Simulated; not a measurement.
**CH₆AlSi+ (SMILES [CH3][AlH][SiH2+]): single points off equilibrium**

The atoms stand at a structure displaced at random from a GFN2-xTB minimum. How far do the functionals agree with CCSD(T) there?

The runs use an electronic-structure code, Gaussian basis; single points in def2-TZVPP.

Correlated methods freeze the cores.

## (1) The starting structure

SMILES `[CH3][AlH][SiH2+]`, 9 atoms, charge 1, spin multiplicity 1.

Atoms are counted from 1 here; the program's logs count them from 0.

Bond lengths: C1–Al2 1.993 Å, C1–H4 1.072 Å, C1–H5 1.175 Å, C1–H6 0.910 Å, Al2–Si3 2.597 Å, Al2–H7 1.411 Å, Si3–H8 1.472 Å, Si3–H9 1.408 Å. Angles: Al2–C1–H4 122.6°, Al2–C1–H5 100.2°, Al2–C1–H6 127.4°, H4–C1–H5 97.6°, H4–C1–H6 97.2°, H5–C1–H6 107.5°, C1–Al2–Si3 138.6°, C1–Al2–H7 136.3°, Si3–Al2–H7 85.0°, Al2–Si3–H8 99.6°, Al2–Si3–H9 156.6°, H8–Si3–H9 103.1°.

Geometry (Å):

| atom | x (Å) | y (Å) | z (Å) |
| --- | --- | --- | --- |
| C1 | -0.80810 | 1.60640 | -0.84300 |
| Al2 | 0.26330 | -0.00400 | -0.36230 |
| Si3 | 0.49260 | -1.67300 | 1.61350 |
| H4 | -1.86570 | 1.56730 | -1.01500 |
| H5 | -0.47370 | 1.75270 | -1.95980 |
| H6 | -0.78760 | 2.42310 | -0.44230 |
| H7 | 1.25600 | -0.79260 | -0.98260 |
| H8 | 1.63440 | -2.46790 | 1.13340 |
| H9 | 0.26890 | -2.18320 | 2.90660 |

## (2) CCSD(T)/def2-TZVPP

run/in.yaml

```yaml
crystal:
  periodic: [false, false, false]
  atoms:
    - {symbol: C, position_ang: [-0.808100, 1.606400, -0.843000]}
    - {symbol: Al, position_ang: [0.263300, -0.004000, -0.362300]}
    - {symbol: Si, position_ang: [0.492600, -1.673000, 1.613500]}
    - {symbol: H, position_ang: [-1.865700, 1.567300, -1.015000]}
    - {symbol: H, position_ang: [-0.473700, 1.752700, -1.959800]}
    - {symbol: H, position_ang: [-0.787600, 2.423100, -0.442300]}
    - {symbol: H, position_ang: [1.256000, -0.792600, -0.982600]}
    - {symbol: H, position_ang: [1.634400, -2.467900, 1.133400]}
    - {symbol: H, position_ang: [0.268900, -2.183200, 2.906600]}
basis:
  gaussian: {orbitals: def2-TZVPP}
total_charge: 1
correlation: {method: ccsd_t}
output: {forces: true}
```

The command line of these runs was not kept.

What it wrote, shortened:

```text
Functional definition: HF
  name "HF"
  cite "Fock, Z. Phys. 61, 126 (1930) doi:10.1007/BF01340294"
  parent pbe
[...]
1136 factors; integrals over basis functions are off by at most 9.7e-4 eV
[...]
mean field -15561.83351309 eV, -571.8868334164 hartree, gradient 2.5e-6 eV, S^2 0.000000; 0 other end points of the search recorded, 0 dependent functions left out
11 core orbitals not correlated: weight in the atoms' cores, before any rotation towards them, 1.000 or more for the frozen orbitals, at most 0.000 for the correlated occupied ones
reference -15561.83351309 eV, -571.8868334164 hartree; 8, 8 occupied and 180, 180 virtual orbitals, 1136 factors
second order -9.54171876 eV of doubles, -0.00000000 eV of singles
cycle   1  -10.48292335 eV  change   -9.4e-1 eV  update   7.7e-2
[...]
cycle  13  -10.89537456 eV  change   -3.7e-6 eV  update   2.7e-6
perturbative correction -0.34991845 eV, -0.0128592657 hartree
[...]
working
Total energy: -15573.07880610 eV, -572.3000903122 hartree
Atom 0 at    -0.808100     1.606400    -0.843000 Å, force     0.481278    -9.002486    -6.761646 eV/Å
Atom 1 at     0.263300    -0.004000    -0.362300 Å, force    -3.012112     2.692558     1.091570 eV/Å
Atom 2 at     0.492600    -1.673000     1.613500 Å, force     0.523060     0.482904    -1.140785 eV/Å
Atom 3 at    -1.865700     1.567300    -1.015000 Å, force    -0.981610    -1.221833     0.111574 eV/Å
Atom 4 at    -0.473700     1.752700    -1.959800 Å, force    -0.120217    -0.135369     1.830277 eV/Å
Atom 5 at    -0.787600     2.423100    -0.442300 Å, force     1.447805     9.238480     5.082825 eV/Å
Atom 6 at     1.256000    -0.792600    -0.982600 Å, force     2.141596    -1.485507    -1.604590 eV/Å
Atom 7 at     1.634400    -2.467900     1.133400 Å, force     0.136229    -0.212454    -0.065280 eV/Å
Atom 8 at     0.268900    -2.183200     2.906600 Å, force    -0.616028    -0.356292     1.456056 eV/Å
Dipole moment:     0.050923    -0.374433     0.388429 e Å
```

It took 80 s on 4 threads, shared host; peak memory 4.3 GiB.

## (3) PBE0-D4/def2-TZVPP

Changes to run/in.yaml since step 2:

```diff
@@ -15,3 +15,3 @@
 total_charge: 1
-correlation: {method: ccsd_t}
-output: {forces: true}
+hamiltonian: {xc: pbe0, dispersion: d4}
+output: {forces: true, orbitals: {seedname: orbitals}}
```

What it wrote, shortened:

```text
Functional definition: PBE0
  name "PBE0"
  cite "Adamo & Barone, J. Chem. Phys. 110, 6158 (1999) doi:10.1063/1.478522"
  cite "Perdew, Burke & Ernzerhof, Phys. Rev. Lett. 77, 3865 (1996) doi:10.1103/PhysRevLett.77.3865"
[... 1 set-up line as earlier in the session ...]
[...]
1125 factors; their error is unknown
[...]
mean field -15591.68111715 eV, -572.9837126344 hartree, gradient 2.5e-5 eV, S^2 0.000000; 0 other end points of the search recorded, 0 dependent functions left out
[...]
reference -15591.68115351 eV, -572.9837139703 hartree; 19, 19 occupied and 180, 180 virtual orbitals, 1125 factors
Total energy: -15591.78490950 eV, -572.9875269327 hartree
Atom 0 at    -0.808100     1.606400    -0.843000 Å, force     0.593956    -9.140942    -6.815961 eV/Å
Atom 1 at     0.263300    -0.004000    -0.362300 Å, force    -3.130364     2.820494     1.122388 eV/Å
Atom 2 at     0.492600    -1.673000     1.613500 Å, force     0.420487     0.642737    -1.268359 eV/Å
Atom 3 at    -1.865700     1.567300    -1.015000 Å, force    -0.963451    -1.196948     0.129764 eV/Å
Atom 4 at    -0.473700     1.752700    -1.959800 Å, force    -0.138452    -0.132947     1.873535 eV/Å
Atom 5 at    -0.787600     2.423100    -0.442300 Å, force     1.417285     9.241414     5.087697 eV/Å
Atom 6 at     1.256000    -0.792600    -0.982600 Å, force     2.177647    -1.524547    -1.617522 eV/Å
Atom 7 at     1.634400    -2.467900     1.133400 Å, force     0.229472    -0.279307    -0.087282 eV/Å
Atom 8 at     0.268900    -2.183200     2.906600 Å, force    -0.606580    -0.429954     1.575741 eV/Å
Dipole moment:     0.054684    -0.371576     0.371958 e Å
```

Wall time 1.9 s (4 threads, shared host); peak memory 0.4 GiB.

## (4) wB97M-V/def2-TZVPP

Changes to run/in.yaml since step 3:

```diff
@@ -15,3 +15,3 @@
 total_charge: 1
-hamiltonian: {xc: pbe0, dispersion: d4}
-output: {forces: true, orbitals: {seedname: orbitals}}
+hamiltonian: {xc: {name: wB97M-V}}
+output: {forces: true}
```

What it wrote, shortened:

```text
Functional definition: wB97M-V
  name "wB97M-V"
  cite "Mardirossian & Head-Gordon, J. Chem. Phys. 144, 214110 (2016) doi:10.1063/1.4952647"
  cite "Becke, J. Chem. Phys. 107, 8554 (1997) doi:10.1063/1.475007"
  cite "Vydrov & Van Voorhis, J. Chem. Phys. 133, 244103 (2010) doi:10.1063/1.3521275"
  # Of w^i u^j: cxij and so on, Table III.
[...]
  gx(w, u) = 1 - cx + cx01*u + cx10*w
  gss(w, u) = css00 + css04*u^4 + css10*w + css20*w^2 + css43*w^4*u^3
  gos(w, u) = cos00 + cos10*w + (cos20 + cos21*u)*w^2 + (cos60 + cos61*u)*w^6
[...]
      + integral(e_c_pw_mod_opposite_spin*gos(b97_w_opposite, b97_u_opposite)) + vv10(b, c)
1097 factors; their error is unknown
280 factors; integrals over basis functions are off by at most 1.5e-5 eV
[...]
Total energy: -15597.69010801 eV, -573.2045389754 hartree
Atom 0 at    -0.808100     1.606400    -0.843000 Å, force     0.552647    -9.035104    -6.751479 eV/Å
Atom 1 at     0.263300    -0.004000    -0.362300 Å, force    -2.989538     2.766604     0.960043 eV/Å
Atom 2 at     0.492600    -1.673000     1.613500 Å, force     0.506648     0.463323    -1.088517 eV/Å
Atom 3 at    -1.865700     1.567300    -1.015000 Å, force    -0.892398    -1.186396     0.135572 eV/Å
Atom 4 at    -0.473700     1.752700    -1.959800 Å, force    -0.151988    -0.138763     1.913616 eV/Å
Atom 5 at    -0.787600     2.423100    -0.442300 Å, force     1.411618     9.091347     5.007477 eV/Å
Atom 6 at     1.256000    -0.792600    -0.982600 Å, force     2.036358    -1.419217    -1.517029 eV/Å
Atom 7 at     1.634400    -2.467900     1.133400 Å, force     0.086722    -0.180387    -0.029803 eV/Å
Atom 8 at     0.268900    -2.183200     2.906600 Å, force    -0.560069    -0.361408     1.370120 eV/Å
Dipole moment:     0.042080    -0.349293     0.360724 e Å
```

Run time: 5 s. Hardware: 4 threads, shared host; peak memory 0.53 GiB.

## (5) r2SCAN-D4/def2-TZVPP

Changes to run/in.yaml since step 4:

```diff
@@ -15,3 +15,3 @@
 total_charge: 1
-hamiltonian: {xc: {name: wB97M-V}}
+hamiltonian: {xc: r2scan, dispersion: d4}
 output: {forces: true}
```

The log in run was not kept; the run's report gives a total energy of -15597.292149 eV.

It took 2.5 s on 4 threads, shared host; peak memory 0.23 GiB.

## (6) PBE-D4/def2-TZVPP

Changes to run/in.yaml since step 5:

```diff
@@ -15,3 +15,3 @@
 total_charge: 1
-hamiltonian: {xc: r2scan, dispersion: d4}
+hamiltonian: {xc: pbe, dispersion: d4}
 output: {forces: true}
```

The log in run was not kept; the run's report gives a total energy of -15590.091296 eV.

Run time: 1.2 s. Hardware: 4 threads, shared host; peak memory 0.21 GiB.

## (7) CAM-B3LYP-D4/def2-TZVPP

Changes to run/in.yaml since step 6:

```diff
@@ -15,3 +15,3 @@
 total_charge: 1
-hamiltonian: {xc: pbe, dispersion: d4}
+hamiltonian: {xc: {name: CAM-B3LYP}, dispersion: d4}
 output: {forces: true}
```

The log in run was not kept; the run's report gives a total energy of -15599.298514 eV.

Wall time 2.1 s (4 threads, shared host); peak memory 0.47 GiB.

## (8) r2SCANh-D4/def2-TZVPP

Changes to run/in.yaml since step 7:

```diff
@@ -15,3 +15,3 @@
 total_charge: 1
-hamiltonian: {xc: {name: CAM-B3LYP}, dispersion: d4}
+hamiltonian: {xc: {name: r2SCANh}, dispersion: d4}
 output: {forces: true}
```

The log in run was not kept; the run's report gives a total energy of -15597.178659 eV.

Wall time 2.9 s (4 threads, shared host); peak memory 0.42 GiB.

## (9) The levels compared

| method | RMS force component (eV/Å) | RMS error against CCSD(T) (eV/Å) | angle to CCSD(T) forces (°) |
| --- | --- | --- | --- |
| CCSD(T) | 3.206 | reference | reference |
| PBE0-D4 | 3.241 | 0.077 | 1.2 |
| wB97M-V | 3.181 | 0.066 | 1.1 |
| r2SCAN-D4 | 3.216 | 0.071 | 1.3 |
| PBE-D4 | 3.254 | 0.155 | 2.6 |
| CAM-B3LYP-D4 | 3.188 | 0.059 | 1.0 |
| r2SCANh-D4 | 3.213 | 0.064 | 1.1 |

Energy less the free neutral atoms in their ground states at the same level (atoms from separate runs):

Differences are taken before rounding.

| method | rung | energy less atoms (eV) | from CCSD(T) (eV) |
| --- | --- | --- | --- |
| PBE-D4 | GGA | -18.534 | -0.405 |
| r2SCAN-D4 | meta-GGA | -18.655 | -0.527 |
| PBE0-D4 | hybrid | -18.435 | -0.307 |
| r2SCANh-D4 | hybrid | -18.580 | -0.452 |
| CAM-B3LYP-D4 | range-separated hybrid | -18.745 | -0.616 |
| wB97M-V | range-separated hybrid | -18.873 | -0.745 |
| Hartree-Fock | wavefunction | -12.797 | +5.332 |
| MP2 | wavefunction | -18.046 | +0.082 |
| CCSD | wavefunction | -17.932 | +0.196 |
| CCSD(T) | wavefunction | -18.128 | 0 |

What each level took, beside its miss in the forces (shared host):

| method | time | RMS force error (eV/Å) |
| --- | --- | --- |
| CCSD(T) | 80 s | 0 |
| PBE0-D4 | 1.9 s | 0.077 |
| wB97M-V | 5 s | 0.066 |
| r2SCAN-D4 | 2.5 s | 0.071 |
| PBE-D4 | 1.2 s | 0.155 |
| CAM-B3LYP-D4 | 2.1 s | 0.059 |
| r2SCANh-D4 | 2.9 s | 0.064 |

## (10) What came out

| quantity | value |
| --- | --- |
| energy less free atoms, CCSD(T)/def2-TZVPP | -18.128 eV |
| RMS force component | 3.181 to 3.254 eV/Å over the methods |
| RMS force error | PBE0-D4 0.077, wB97M-V 0.066, r2SCAN-D4 0.071, PBE-D4 0.155, CAM-B3LYP-D4 0.059, r2SCANh-D4 0.064 eV/Å |
| HOMO and LUMO, PBE0-D4 | -13.16 and -9.18 eV |
| T1 diagnostic | 0.011 |

Against CCSD(T) the functionals' energies less atoms differ by -0.745 to -0.307 eV, PBE-D4 by -0.405 eV. The reference is not at the basis limit: in triple zeta CCSD(T) underbinds, which counts against methods that bind more; the gaps are no ranking. The forces of CAM-B3LYP-D4 come nearest to CCSD(T), those of PBE-D4 are farthest. Frozen-core CCSD(T) forces in triple zeta carry basis errors of their own, and this is one geometry, so small gaps rank nothing.
